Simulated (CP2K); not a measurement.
**CH2F2 (difluoromethane): HF/aug-cc-pVDZ**

What is the energy change on altering one bond length of CH2F2 (difluoromethane) at HF/aug-cc-pVDZ? 

The results are computed with CP2K 2026.2.

**Experimental background.**

From NIST CCCBDB, for the gas: dipole moment 1.97 D.

How close the calculation comes is told below.

## 1. The system as given

CH2F2: 5 atoms, total charge 0, spin state singlet. SMILES: `FCF`. The coordinates come from a PBE0-D4/def2-TZVP relaxation.

Bond lengths: F1–C2 1.351 Å, C2–F3 1.351 Å, C2–H4 1.093 Å, C2–H5 1.094 Å. Angles: F1–C2–F3 108.6°, F1–C2–H4 108.8°, F1–C2–H5 108.8°, F3–C2–H4 108.8°, F3–C2–H5 108.8°, H4–C2–H5 113.0°.

## 2. The energy at HF/aug-cc-pVDZ

molecule.inp reads:

```
&FORCE_EVAL
   METHOD QUICKSTEP
   &DFT
      BASIS_SET_FILE_NAME ./aug_cc_pvdz.basis
      POTENTIAL_FILE_NAME POTENTIAL
      CHARGE 0
      MULTIPLICITY 1
      &QS
         METHOD GAPW
         EPS_DEFAULT 1.0E-10
      &END QS
      &MGRID
         CUTOFF 280
         REL_CUTOFF 50
         NGRIDS 4
      &END MGRID
      &POISSON
         PERIODIC NONE
         POISSON_SOLVER WAVELET
      &END POISSON
      &SCF
         SCF_GUESS ATOMIC
         EPS_SCF 1.0E-07
         MAX_SCF 100
         ADDED_MOS 5
         &DIAGONALIZATION
            ALGORITHM STANDARD
         &END DIAGONALIZATION
         &MIXING
            METHOD DIRECT_P_MIXING
            ALPHA 0.4
         &END MIXING
      &END SCF
      &XC
         &XC_FUNCTIONAL NONE
         &END XC_FUNCTIONAL
         &HF
            FRACTION 1
            &SCREENING
               EPS_SCHWARZ 1.0E-10
               SCREEN_ON_INITIAL_P F
            &END SCREENING
            &INTERACTION_POTENTIAL
               POTENTIAL_TYPE COULOMB
            &END INTERACTION_POTENTIAL
            &MEMORY
               MAX_MEMORY 1050
            &END MEMORY
         &END HF
      &END XC
      &PRINT
         &MOMENTS
            PERIODIC F
            REFERENCE COM
            MAX_MOMENT 1
         &END MOMENTS
         &MO ON
            ENERGIES T
            OCCUPATION_NUMBERS T
            NDIGITS 6
            &EACH
               QS_SCF 0
            &END EACH
            ADD_LAST NUMERIC
         &END MO
         &LOWDIN ON
         &END LOWDIN
         &HIRSHFELD OFF
         &END HIRSHFELD
         &MO_MOLDEN ON
            NDIGITS 8
         &END MO_MOLDEN
      &END PRINT
   &END DFT
   &SUBSYS
      &CELL
         ABC [angstrom] 13.8 13.8 13.8
         PERIODIC NONE
      &END CELL
      &COORD
         SCALED T
         F    0.42160145   0.51634420   0.55052536
         C    0.50010870   0.50126449   0.49396014
         F    0.57839855   0.48950362   0.55160507
         H    0.48903623   0.43488768   0.45213406
         H    0.51135507   0.56511232   0.44839493
      &END COORD
      &KIND F
         BASIS_SET aug-cc-pVDZ
         POTENTIAL ALL
         LEBEDEV_GRID 194
         RADIAL_GRID 100
      &END KIND
      &KIND C
         BASIS_SET aug-cc-pVDZ
         POTENTIAL ALL
         LEBEDEV_GRID 194
         RADIAL_GRID 100
      &END KIND
      &KIND H
         BASIS_SET aug-cc-pVDZ
         POTENTIAL ALL
         LEBEDEV_GRID 194
         RADIAL_GRID 100
      &END KIND
   &END SUBSYS
&END FORCE_EVAL

&GLOBAL
   PROJECT molecule
   RUN_TYPE ENERGY
   PRINT_LEVEL MEDIUM
&END GLOBAL
```

On the command line:

```console
OMP_NUM_THREADS=1 cp2k.psmp -i molecule.inp -o molecule.out
```

The log of the run:

```text
CP2K| version string:                                       CP2K version 2026.2
[...]
 GLOBAL| Method name                                                        CP2K
[...]
 GLOBAL| Run type                                                         ENERGY
[...]
 DFT| Spin restricted Kohn-Sham (RKS) calculation                            RKS
 DFT| Multiplicity                                                             1
[...]
 DFT| Charge                                                                   0
[...]
 QS| Method:                                                                GAPW
[...]
 QS| Density cutoff [a.u.]:                                                140.0
[...]
 QS| Relative density cutoff [a.u.]:                                        25.0
[...]
                             - Atoms:                                          5
[...]
                             - Spherical basis functions:                     87
[...]
 Number of electrons:                                                         26
[...]
     1 P_Mix/Diag. 0.40E+00    5.3     0.76739706      -238.3929036169 -2.38E+02
[...]
    17 DIIS/Diag.  0.67E-07    1.6     0.00000008      -237.9315337529 -6.54E-13
  *** SCF run converged in    17 steps ***
[...]
  Overlap energy of the core charge distribution:               0.00000162747620
  Self energy of the core charge distribution:               -241.06047390638633
  Core Hamiltonian energy:                                    -15.83641368409187
  Hartree energy:                                              52.65339460276434
  Exchange-correlation energy:                                  0.00000000000000
  Hartree-Fock Exchange energy:                               -26.05174691937206
[...]
                     Mulliken Population Analysis
 #  Atom  Element  Kind  Atomic population                           Net charge
       1     F        1          9.529982                             -0.529982
       2     C        2          4.666643                              1.333357
       3     F        1          9.529999                             -0.529999
       4     H        3          1.136816                             -0.136816
       5     H        3          1.136561                             -0.136561
 # Total charge                             26.000000                 -0.000000
[...]
  Dipole moment [Debye]
    X=  0.4106325E-02 Y= -0.6331060E-01 Z= -0.2176790E+01  Total=      2.1777148
 ENERGY| Total FORCE_EVAL ( QS ) energy [hartree]           -237.931533752917233
[...]
```

It took 32 s on 1 thread of Arm Neoverse V1, shared host; peak memory 0.99 GiB.

## 3. The distorted shape

gas.inp reads:

```
&FORCE_EVAL
  METHOD Quickstep
  &DFT
    BASIS_SET_FILE_NAME ./aug_cc_pvdz.basis
    POTENTIAL_FILE_NAME POTENTIAL
    ! Quickstep
    &QS
      METHOD GAPW
      EPS_DEFAULT 1.0E-10
    &END QS
    &MGRID
      CUTOFF 280
      REL_CUTOFF 50
      NGRIDS 4
    &END MGRID
    &POISSON
      PERIODIC NONE
      POISSON_SOLVER WAVELET
    &END POISSON
    ! self-consistent field
    &SCF
      SCF_GUESS ATOMIC
      EPS_SCF 1.0E-06
      MAX_SCF 40
      &OT
        MINIMIZER DIIS
        PRECONDITIONER FULL_ALL
      &END OT
      &OUTER_SCF
        EPS_SCF 1.0E-06
        MAX_SCF 8
      &END OUTER_SCF
    &END SCF
    &XC
      &XC_FUNCTIONAL NONE
      &END XC_FUNCTIONAL
      &HF
        FRACTION 1
        &SCREENING
          EPS_SCHWARZ 1.0E-10
        &END SCREENING
        &MEMORY
          MAX_MEMORY 1050
        &END MEMORY
      &END HF
    &END XC
    &PRINT
      &MOMENTS
        PERIODIC F
        REFERENCE COM
        MAX_MOMENT 1
      &END MOMENTS
      &MO_CUBES
        NLUMO 5
        NHOMO -1
        WRITE_CUBE F
      &END MO_CUBES
      &LOWDIN ON
      &END LOWDIN
      &HIRSHFELD OFF
      &END HIRSHFELD
    &END PRINT
  &END DFT
  &SUBSYS
    &CELL
      ABC 14.5 14.5 14.5
      PERIODIC NONE
    &END CELL
    &COORD
      F      6.168100     6.946878     8.324538
      C      7.251500     6.738778     7.543938
      F      8.331900     6.576478     8.339438
      H      7.098700     5.822778     6.966738
      H      7.592944     8.677222     6.160562
    &END COORD
    &KIND F
      BASIS_SET aug-cc-pVDZ
      POTENTIAL ALL
      LEBEDEV_GRID 194
      RADIAL_GRID 100
    &END KIND
    &KIND C
      BASIS_SET aug-cc-pVDZ
      POTENTIAL ALL
      LEBEDEV_GRID 194
      RADIAL_GRID 100
    &END KIND
    &KIND H
      BASIS_SET aug-cc-pVDZ
      POTENTIAL ALL
      LEBEDEV_GRID 194
      RADIAL_GRID 100
    &END KIND
  &END SUBSYS
&END FORCE_EVAL
&GLOBAL
  PROJECT_NAME gas
  RUN_TYPE ENERGY
  PRINT_LEVEL MEDIUM
&END GLOBAL
```

On the command line:

```console
OMP_NUM_THREADS=1 cp2k.psmp gas.inp > gas.out
```

The log of the run:

```text
CP2K| version string:                                       CP2K version 2026.2
[...]
 GLOBAL| Method name                                                        CP2K
[...]
 GLOBAL| Run type                                                         ENERGY
[...]
 DFT| Spin restricted Kohn-Sham (RKS) calculation                            RKS
 DFT| Multiplicity                                                             1
[...]
 DFT| Charge                                                                   0
[...]
 QS| Method:                                                                GAPW
[...]
 QS| Density cutoff [a.u.]:                                                140.0
[...]
 QS| Relative density cutoff [a.u.]:                                        25.0
[...]
                             - Atoms:                                          5
[...]
                             - Spherical basis functions:                     87
[...]
 Number of electrons:                                                         26
[...]
     1 OT DIIS     0.15E+00    5.4     0.47221036      -220.3528329169 -2.20E+02
[...]
     7 OT DIIS     0.15E+00    1.7     0.00000080      -237.7162744889 -1.40E-09
  *** SCF run converged in     7 steps ***
[...]
  Overlap energy of the core charge distribution:               0.00000082653952
  Self energy of the core charge distribution:               -241.06047390638633
  Core Hamiltonian energy:                                    -16.46355207163899
  Hartree energy:                                              53.26234912398135
  Exchange-correlation energy:                                  0.00000000000000
  Hartree-Fock Exchange energy:                               -25.73108696593160
[...]
                     Mulliken Population Analysis
 #  Atom  Element  Kind  Atomic population                           Net charge
       1     F        1          9.454985                             -0.454985
       2     C        2          4.986968                              1.013032
       3     F        1          9.454996                             -0.454996
       4     H        3          1.077791                             -0.077791
       5     H        3          1.025260                             -0.025260
 # Total charge                             26.000000                 -0.000000
[...]
  Dipole moment [Debye]
    X= -0.2534847E+00 Y= -0.1513029E+01 Z= -0.8107520E+00  Total=      1.7351746
[...]
 WARNING : did not converge in ot_eigensolver
 number of iterations          299  exceeded maximum
 current gradient / target gradient   4.0286840451629515E-004  /    1.0000000000000001E-005
[...]
 HOMO - LUMO gap [eV] :    9.263678
 ENERGY| Total FORCE_EVAL ( QS ) energy [hartree]           -237.716274488931361
[...]
```

Run time: 88 s. Hardware: 1 thread of Arm Neoverse V1, shared host; peak memory 1.1 GiB.

## 4. Summary of results

At HF/aug-cc-pVDZ:

```
                                                         quantity          value
                                        first shape: total energy  -237.93153 Eh
                                       first shape: dipole moment         2.18 D
                                         first shape: HOMO energy      -14.56 eV
                                         first shape: LUMO energy        0.93 eV
                                       first shape: HOMO–LUMO gap       15.50 eV
                                    distorted shape: total energy  -237.71627 Eh
                                   distorted shape: dipole moment         1.74 D
                                     distorted shape: HOMO energy       -9.88 eV
                                     distorted shape: LUMO energy       -0.62 eV
                                   distorted shape: HOMO–LUMO gap        9.26 eV
energy change with the C2–H5 bond stretched from 1.094 to 2.406 Å       5.858 eV
```

In words: One bond (distorted shape) is far stretched, which a spin-restricted single reference describes badly; a broken-symmetry solution may lie lower. With the C2–H5 bond stretched from 1.094 to 2.406 Å the energy rises by 5.86 eV (135 kcal/mol). The first shape isn't relaxed at this level, so the change isn't measured from a minimum. A restricted reference can't describe the breaking bond well at this length. The measured dipole moment is 1.97 D (NIST CCCBDB); the computed value is 0.21 D (11 %) too high.
